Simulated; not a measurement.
# BF+ (doublet): trial inputs and their diagnosis at distance B1–F2 = 0.956 Å

2 inputs are run for BF+ (doublet) as typed; the log has to tell whether the result can be used and what must change.

Method: the settings change from run to run; program: unnamed code, Gaussian basis.

### Step 1. The geometry

The geometry derives from a PBE0/def2-TZVP stationary point (not a proven minimum). One bond is set to the value named and the two fragments are kept rigid.

2 atoms, charge 1, spin multiplicity 2.

Atoms are counted from 1 here; the program's logs count them from 0.

Bond lengths: B1–F2 0.956 Å.

### Step 2. Input 1

Contents of in.yaml:

```yaml
crystal:
  periodic: [false, false, false]
  atoms:
    - {symbol: B, position_ang: [0.000000, 0.000000, 0.000000]}
    - {symbol: F, position_ang: [0.000000, 0.000000, 0.956000]}
basis:
  gaussian: {orbitals: "6-31++G**"}
total_charge: 1
magnetization: {spin_polarized: false, initial_magnetization: 1}
correlation: {method: fic_mrcisd_q, electrons: outside_noble_gas, active_space: {window: {electrons: 40, orbitals: 30}}}
accuracy: high
scf: {lower_state_search: off}
```

Started as:

```sh
$ dft run in.yaml --threads 1 --pin off --events-out ev --progress --plain --max-ram 2393MiB
```

Standard output:

```text
Functional definition: HF
  name "HF"
  cite "Fock, Z. Phys. 61, 126 (1930) doi:10.1007/BF01340294"
  parent pbe
  exchange = exact_x
  correlation = 0
these checks for a lower state are left out or cut short: stability, starts, cluster_reference, orbital_swaps, neighbouring_geometries, increment
627 factors; integrals over basis functions are off by at most 2.6e-9 eV
mean field evaluation 1: about -3356.1821 eV, gradient 6.5e1 eV
mean field evaluation 2: about -3356.1841 eV, gradient 6.5e1 eV
mean field evaluation 4: about -3362.6874 eV, gradient 1.4e0 eV
mean field evaluation 8: about -3362.6966 eV, gradient 4.3e-4 eV
mean field -3362.69661271 eV, -123.5768211995 hartree, gradient 2.1e-8 eV, S^2 0.750000; 0 other end points of the search recorded, 0 dependent functions left out
reference -3362.69661271 eV, -123.5768211995 hartree; 7, 6 occupied and 31, 32 virtual orbitals, 627 factors
Error: 40 electrons in 30 orbitals form no window around the highest filled level of the reference
```

It took 0.18 s on 1 thread of Intel Xeon 6975P-C, shared host.

**Diagnosis.** The run stopped with an error. The active window can't be built from these electrons and orbitals. Fix: choose counts that fit the spin, the electrons and the basis.

### Step 3. Input 2

Contents of in.yaml:

```yaml
crystal:
  periodic: [false, false, false]
  atoms:
    - {symbol: B, position_ang: [0.000000, 0.000000, 0.000000]}
    - {symbol: F, position_ang: [0.000000, 0.000000, 0.956000]}
basis:
  gaussian: {orbitals: 6-31G}
total_charge: 1
magnetization: {spin_polarized: false, initial_magnetization: 1}
correlation: {active_space: {ras: {orbitals: [4, 1, 11], electrons: 29, max_holes: 2, max_particles: 2}, fixed_orbitals: true}}
```

Launched as before.

Standard output:

```text
Functional definition: HF
  name "HF"
  cite "Fock, Z. Phys. 61, 126 (1930) doi:10.1007/BF01340294"
  parent pbe
  exchange = exact_x
  correlation = 0
202 factors; integrals over basis functions are off by at most 8.8e-5 eV
mean field evaluation 1: about -3353.8486 eV, gradient 6.1e1 eV
mean field evaluation 2: about -3353.8687 eV, gradient 6.1e1 eV
mean field evaluation 4: about -3360.2326 eV, gradient 1.2e0 eV
mean field evaluation 8: about -3360.2408 eV, gradient 3.4e-3 eV
mean field -3360.24082924 eV, -123.4865728216 hartree, gradient 1.0e-6 eV, S^2 0.750000; 0 other end points of the search recorded, 0 dependent functions left out
reference -3360.24082924 eV, -123.4865728216 hartree; 7, 6 occupied and 11, 12 virtual orbitals, 202 factors
Error: 29 electrons in 16 orbitals form no window around the highest filled level of the reference
```

Wall time 0.06 s (1 thread of Intel Xeon 6975P-C, shared host).

**Diagnosis.** The run stopped with an error. The electron count of the restricted space is wrong. Cure: count the correlated electrons again.

### Step 4. Summary

| input | level | ended | cause | time |
| --- | --- | --- | --- | --- |
| 1 | MRCISD+Q(40,30)/6-31++G** | stopped by an error | the active window can't be built from these electrons and orbitals | 0.18 s |
| 2 | CISD/6-31G | stopped by an error | the electron count of the restricted space is wrong | 0.06 s |

2 stopped by an error.
